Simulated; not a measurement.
# C₄H₄: single points with varied inputs, part 2 of 2

Gaussian basis; the settings change from run to run.

## 7. LC-wPBE/STO-3G

Set apart from the defaults: atoms shaken by 0.03 Å, the search for lower states set to full.

File in.yaml:

```yaml
crystal:
  periodic: [false, false, false]
  atoms:
    - {symbol: C, position_ang: [-0.787886, 1.177847, -0.192305]}
    - {symbol: C, position_ang: [-0.096486, 0.122487, -0.028667]}
    - {symbol: C, position_ang: [1.227159, -0.546046, 0.091539]}
    - {symbol: C, position_ang: [0.105173, -1.288767, 0.128287]}
    - {symbol: H, position_ang: [-1.882420, 1.175163, -0.223163]}
    - {symbol: H, position_ang: [-0.343532, 2.189273, -0.243685]}
    - {symbol: H, position_ang: [2.284406, -0.481535, 0.168796]}
    - {symbol: H, position_ang: [-0.380184, -2.315715, 0.159209]}
basis:
  gaussian: {orbitals: STO-3G}
hamiltonian: {xc: {name: LC-wPBE}}
scf: {lower_state_search: full}
output: {forces: true}
```

On the command line:

```bash
$ dft run in.yaml --threads 2 --pin off --events-out ev --progress --plain --max-ram 4352MiB
```

Log:

```text
Functional definition: LC-wPBE
  name "LC-wPBE"
  cite "Vydrov & Scuseria, J. Chem. Phys. 125, 234109 (2006) doi:10.1063/1.2409292"
  cite "Heyd & Scuseria, J. Chem. Phys. 120, 7274 (2004) doi:10.1063/1.1668634"
  cite "Ernzerhof & Perdew, J. Chem. Phys. 109, 3313 (1998) doi:10.1063/1.476928"
  cite "Perdew, Burke & Ernzerhof, Phys. Rev. Lett. 77, 3865 (1996) doi:10.1103/PhysRevLett.77.3865"
  parent pbe
  parameter omega = 0.4/bohr
  exchange = pbe_x_sr(omega) + exact_x_lr(omega)
  correlation = pbe_c
327 factors; integrals over basis functions are off by at most 3.0e-5 eV
160 factors; integrals over basis functions are off by at most 2.1e-6 eV
mean field evaluation 1: about -4153.7179 eV, gradient 1.4e1 eV
mean field evaluation 2: about -4153.5674 eV, gradient 1.4e1 eV
mean field evaluation 4: about -4154.3699 eV, gradient 1.5e0 eV
mean field evaluation 8: about -4154.3798 eV, gradient 2.2e-2 eV
mean field -4154.37981195 eV, -152.6706421494 hartree, gradient 5.3e-5 eV, S^2 0.000000; 0 other end points of the search recorded, 0 dependent functions left out
the calculation of the forces begins
reference -4154.37981196 eV, -152.6706421496 hartree; 14, 14 occupied and 10, 10 virtual orbitals, 327 factors
Total energy: -4154.37981196 eV, -152.6706421496 hartree
Atom 0 at    -0.787886     1.177847    -0.192305 Å, force    -2.386958     4.087525    -0.284864 eV/Å
Atom 1 at    -0.096486     0.122487    -0.028667 Å, force     2.870083    -2.126331     0.277401 eV/Å
Atom 2 at     1.227159    -0.546046     0.091539 Å, force    -3.438015    -0.726597     0.192547 eV/Å
Atom 3 at     0.105173    -1.288767     0.128287 Å, force     0.707955    -1.963829    -0.153968 eV/Å
Atom 4 at    -1.882420     1.175163    -0.223163 Å, force     0.223932    -0.187610    -0.055433 eV/Å
Atom 5 at    -0.343532     2.189273    -0.243685 Å, force    -0.084689    -0.716853    -0.046415 eV/Å
Atom 6 at     2.284406    -0.481535     0.168796 Å, force     1.250934     0.049388    -0.015039 eV/Å
Atom 7 at    -0.380184    -2.315715     0.159209 Å, force     0.856758     1.584308     0.085771 eV/Å
Dipole moment:     0.172264    -0.259408     0.042602 e Å
```

Wall time 0.7 s (2 threads of Arm Neoverse V1, shared host).

Largest force 4.742 eV/Å, dipole 1.51 D.

## 8. CCSD(T)/6-31++G**

Set apart from the defaults: correlated electrons set to all, high accuracy, the search for lower states set to light.

File in.yaml:

```yaml
crystal:
  periodic: [false, false, false]
  atoms:
    - {symbol: C, position_ang: [-0.815148, 1.195354, -0.173405]}
    - {symbol: C, position_ang: [-0.069726, 0.111025, -0.023319]}
    - {symbol: C, position_ang: [1.187892, -0.559248, 0.118989]}
    - {symbol: C, position_ang: [0.105463, -1.302860, 0.122853]}
    - {symbol: H, position_ang: [-1.893130, 1.123281, -0.233539]}
    - {symbol: H, position_ang: [-0.361380, 2.175483, -0.238943]}
    - {symbol: H, position_ang: [2.263084, -0.511127, 0.181217]}
    - {symbol: H, position_ang: [-0.324857, -2.289007, 0.190444]}
basis:
  gaussian: {orbitals: "6-31++G**"}
hamiltonian: {xc: {name: HF}}
correlation: {method: ccsd_t, electrons: all}
accuracy: high
scf: {lower_state_search: light}
```

The command is unchanged.

Log:

```text
Functional definition: HF
  name "HF"
  cite "Fock, Z. Phys. 61, 126 (1930) doi:10.1007/BF01340294"
  parent pbe
  exchange = exact_x
  correlation = 0
2074 factors; integrals over basis functions are off by at most 3.3e-9 eV
mean field evaluation 1: about -4178.6150 eV, gradient 3.4e1 eV
mean field evaluation 2: about -4178.6233 eV, gradient 3.4e1 eV
mean field evaluation 4: about -4181.9064 eV, gradient 3.4e0 eV
mean field evaluation 8: about -4181.9453 eV, gradient 2.6e-4 eV
mean field evaluation 16: about -4181.9022 eV, gradient 3.4e0 eV
mean field -4181.94533141 eV, -153.6836563048 hartree, gradient 9.3e-9 eV, S^2 0.000000; 0 other end points of the search recorded, 0 dependent functions left out
reference -4181.94533141 eV, -153.6836563048 hartree; 14, 14 occupied and 86, 86 virtual orbitals, 2074 factors
second order -14.83720481 eV of doubles, -0.00000000 eV of singles
cycle   1  -15.12900769 eV  change   -2.9e-1 eV  update   8.8e-2
cycle   2  -15.55518604 eV  change   -4.3e-1 eV  update   2.8e-2
cycle   3  -15.64341480 eV  change   -8.8e-2 eV  update   1.4e-2
cycle   4  -15.64248569 eV  change    9.3e-4 eV  update   4.5e-3
cycle   5  -15.64439562 eV  change   -1.9e-3 eV  update   1.8e-3
cycle   6  -15.64413995 eV  change    2.6e-4 eV  update   4.9e-4
cycle   7  -15.64397088 eV  change    1.7e-4 eV  update   1.7e-4
cycle   8  -15.64397165 eV  change   -7.6e-7 eV  update   5.5e-5
cycle   9  -15.64396925 eV  change    2.4e-6 eV  update   1.5e-5
cycle  10  -15.64396294 eV  change    6.3e-6 eV  update   4.6e-6
cycle  11  -15.64396541 eV  change   -2.5e-6 eV  update   1.7e-6
cycle  12  -15.64396563 eV  change   -2.1e-7 eV  update   5.8e-7
cycle  13  -15.64396617 eV  change   -5.4e-7 eV  update   2.1e-7
cycle  14  -15.64396626 eV  change   -8.8e-8 eV  update   6.6e-8
cycle  15  -15.64396631 eV  change   -5.1e-8 eV  update   3.5e-8
cycle  16  -15.64396630 eV  change    7.3e-9 eV  update   2.3e-8
cycle  17  -15.64396642 eV  change   -1.3e-7 eV  update   1.2e-7
cycle  18  -15.64396644 eV  change   -1.9e-8 eV  update   3.4e-8
cycle  19  -15.64396647 eV  change   -2.9e-8 eV  update   1.1e-8
cycle  20  -15.64396648 eV  change   -4.5e-9 eV  update   4.3e-9
cycle  21  -15.64396648 eV  change   -3.0e-9 eV  update   1.3e-9
cycle  22  -15.64396648 eV  change  -6.3e-10 eV  update  4.8e-10
perturbative correction -0.66126076 eV, -0.0243008847 hartree
Total energy: -4198.25055865 eV, -154.2828623538 hartree
```

Wall time 27 s (2 threads of Arm Neoverse V1, shared host); peak memory 0.85 GiB.

T1 0.011.

## 9. PBE0/def2-TZVPD

Options: atoms shaken by 0.15 Å.

File in.yaml:

```yaml
crystal:
  periodic: [false, false, false]
  atoms:
    - {symbol: C, position_ang: [-1.018745, 1.253072, -0.046108]}
    - {symbol: C, position_ang: [-0.410504, -0.187696, -0.120579]}
    - {symbol: C, position_ang: [1.130843, -0.706507, -0.057200]}
    - {symbol: C, position_ang: [-0.290486, -1.500970, 0.335029]}
    - {symbol: H, position_ang: [-1.789150, 1.088230, -0.330974]}
    - {symbol: H, position_ang: [-0.507607, 1.988788, -0.230083]}
    - {symbol: H, position_ang: [2.313483, -0.404302, 0.330550]}
    - {symbol: H, position_ang: [-0.443144, -2.408632, 0.134336]}
basis:
  gaussian: {orbitals: def2-TZVPD}
hamiltonian: {xc: {name: PBE0}}
output: {forces: true}
```

Launched as before.

Log:

```text
Functional definition: PBE0
  name "PBE0"
  cite "Adamo & Barone, J. Chem. Phys. 110, 6158 (1999) doi:10.1063/1.478522"
  cite "Perdew, Burke & Ernzerhof, Phys. Rev. Lett. 77, 3865 (1996) doi:10.1103/PhysRevLett.77.3865"
  parent pbe
  parameter a = 0.25
  parameter kappa = 0.804
  parameter beta = 0.06672455060314922
  exchange = (1 - a)*pbe_x(kappa = kappa, mu = beta*pi^2/3) + a*exact_x
  correlation = pbe_c(beta = beta)
900 factors; their error is unknown
mean field evaluation 1: about -4187.6192 eV, gradient 6.3e1 eV
mean field evaluation 2: about -4154.3504 eV, gradient 1.1e2 eV
mean field evaluation 4: about -4197.5264 eV, gradient 1.4e1 eV
mean field evaluation 8: about -4198.0682 eV, gradient 5.8e-1 eV
mean field evaluation 16: about -4198.0571 eV, gradient 1.0e-2 eV
mean field -4198.05708837 eV, -154.2757524521 hartree, gradient 1.7e-5 eV, S^2 0.000000; 0 other end points of the search recorded, 0 dependent functions left out
the calculation of the forces begins
reference -4198.05711887 eV, -154.2757535733 hartree; 14, 14 occupied and 170, 170 virtual orbitals, 900 factors
Total energy: -4198.05711887 eV, -154.2757535733 hartree
Atom 0 at    -1.018745     1.253072    -0.046108 Å, force    12.534263   -11.562652     6.683586 eV/Å
Atom 1 at    -0.410504    -0.187696    -0.120579 Å, force     2.604226     6.433872     1.306800 eV/Å
Atom 2 at     1.130843    -0.706507    -0.057200 Å, force    -5.312020    -1.298040     3.578308 eV/Å
Atom 3 at    -0.290486    -1.500970     0.335029 Å, force     8.045065     9.516896    -1.773896 eV/Å
Atom 4 at    -1.789150     1.088230    -0.330974 Å, force   -17.700067    -2.098495    -5.653774 eV/Å
Atom 5 at    -0.507607     1.988788    -0.230083 Å, force     5.705917     7.564870    -1.920858 eV/Å
Atom 6 at     2.313483    -0.404302     0.330550 Å, force    -3.831945    -1.144494    -1.516196 eV/Å
Atom 7 at    -0.443144    -2.408632     0.134336 Å, force    -2.045439    -7.411958    -0.703970 eV/Å
Dipole moment:     0.301300    -0.368654    -0.023590 e Å
```

Wall time 3 s (2 threads of Arm Neoverse V1, shared host).

Largest force 18.699 eV/Å, dipole 2.29 D.

## 10. B2PLYP/def2-SVP

Set apart from the defaults: charge +1, multiplicity 2, atoms shaken by 0.08 Å.

File in.yaml:

```yaml
crystal:
  periodic: [false, false, false]
  atoms:
    - {symbol: C, position_ang: [-0.865291, 1.184434, -0.039988]}
    - {symbol: C, position_ang: [-0.013542, 0.119924, 0.024919]}
    - {symbol: C, position_ang: [1.172191, -0.668287, 0.105713]}
    - {symbol: C, position_ang: [0.156556, -1.352775, 0.150881]}
    - {symbol: H, position_ang: [-1.954121, 0.988657, -0.081036]}
    - {symbol: H, position_ang: [-0.295605, 2.197049, -0.401712]}
    - {symbol: H, position_ang: [2.285000, -0.520128, 0.204897]}
    - {symbol: H, position_ang: [-0.257347, -2.199492, 0.137016]}
basis:
  gaussian: {orbitals: def2-SVP}
total_charge: 1
magnetization: {spin_polarized: true, initial_magnetization: 1}
hamiltonian: {xc: {name: B2PLYP}}
output: {forces: true}
```

The command is unchanged.

Log:

```text
Functional definition: B2PLYP
  name "B2PLYP"
  cite "Grimme, J. Chem. Phys. 124, 034108 (2006) doi:10.1063/1.2148954"
  cite "Becke, Phys. Rev. A 38, 3098 (1988) doi:10.1103/PhysRevA.38.3098"
  cite "Lee, Yang & Parr, Phys. Rev. B 37, 785 (1988) doi:10.1103/PhysRevB.37.785"
  parameter a = 0.53
  parameter c = 0.27
  exchange = (1 - a)*b88_x + a*exact_x
  correlation = (1 - c)*lyp_c + c*(mp2_os + mp2_ss)
791 factors; integrals over basis functions are off by at most 1.3e-3 eV
mean field evaluation 1: about -4183.4049 eV, gradient 2.8e1 eV
mean field evaluation 2: about -4183.3989 eV, gradient 2.8e1 eV
mean field evaluation 4: about -4187.8557 eV, gradient 2.3e0 eV
mean field evaluation 8: about -4187.9017 eV, gradient 2.4e-1 eV
mean field evaluation 16: about -4187.9032 eV, gradient 5.4e-4 eV
mean field -4187.90322520 eV, -153.9026048635 hartree, gradient 3.2e-6 eV, S^2 0.758562; 0 other end points of the search recorded, 0 dependent functions left out
4 core orbitals not correlated: weight in the atoms' cores, before any rotation towards them, 1.000 or more for the frozen orbitals, at most 0.000 for the correlated occupied ones
reference -4187.90335165 eV, -153.9026095105 hartree; 10, 9 occupied and 62, 63 virtual orbitals, 791 factors
second order -15.59964970 eV of doubles, -0.00000000 eV of singles
the calculation of the forces begins
Total energy: -4192.11525707 eV, -154.0573941796 hartree
Atom 0 at    -0.865291     1.184434    -0.039988 Å, force     0.755196     3.454246    -1.919052 eV/Å
Atom 1 at    -0.013542     0.119924     0.024919 Å, force     2.085999    -5.895941     0.903080 eV/Å
Atom 2 at     1.172191    -0.668287     0.105713 Å, force     8.610842     7.499750     0.183048 eV/Å
Atom 3 at     0.156556    -1.352775     0.150881 Å, force    -5.015063     4.485507    -0.447520 eV/Å
Atom 4 at    -1.954121     0.988657    -0.081036 Å, force     0.407929     0.616975     0.319362 eV/Å
Atom 5 at    -0.295605     2.197049    -0.401712 Å, force    -2.072724    -2.170684     1.085521 eV/Å
Atom 6 at     2.285000    -0.520128     0.204897 Å, force    -1.056312    -0.523236    -0.247994 eV/Å
Atom 7 at    -0.257347    -2.199492     0.137016 Å, force    -3.715868    -7.466617     0.123555 eV/Å
Dipole moment:     0.026438    -0.007896    -0.028326 e Å
```

Wall time 5.5 s (2 threads of Arm Neoverse V1, shared host).

Largest force 11.420 eV/Å, ⟨S²⟩ 0.759.

## 11. All runs side by side

```tsv
level	charge	multiplicity	geometry	functions	energy (eV)	time
PBE-QIDH/aug-cc-pVDZ	0	3	relaxed	128	-4201.309	4.4 s
B2PLYP/def2-mTZVPP	0	1	relaxed	96	-4206.372	3.7 s
RPBE/def2-mTZVPP	0	1	relaxed, point charge	96	-4212.435	3.9 s
HSE06/def2-TZVP	0	1	shaken	148	-4194.632	2 s
wB97X-V/6-31G	0	1	relaxed	44	-4206.933	2.3 s
LC-wPBE/STO-3G	0	1	shaken	24	-4154.380	0.7 s
CCSD(T)/6-31++G**	0	1	relaxed	100	-4198.251	27 s
PBE0/def2-TZVPD	0	1	shaken	184	-4198.057	3 s
B2PLYP/def2-SVP	1	2	shaken	76	-4192.115	5.5 s
```

## 12. What came out

This closing draws on all 2 parts.

| quantity | value |
| --- | --- |
| runs | 9 |
| quickest | LC-wPBE/STO-3G, 0.7 s |
| slowest | CCSD(T)/6-31++G**, 27 s |
| spread of total energies, same state and geometry | 8.7 eV |

CCSD(T)/6-31++G** took 38 times as long as LC-wPBE/STO-3G. The jobs differ in tasks and options as well as level. Total energies at one charge and spin differ by 9 eV between levels, so only differences within one level mean anything. At the PBE0-D4/def2-TZVP geometry and in the same state, runs without warnings or point charges leave forces up to 0.48 eV/Å (B2PLYP/def2-mTZVPP), against 18.7 eV/Å where the atoms were moved.
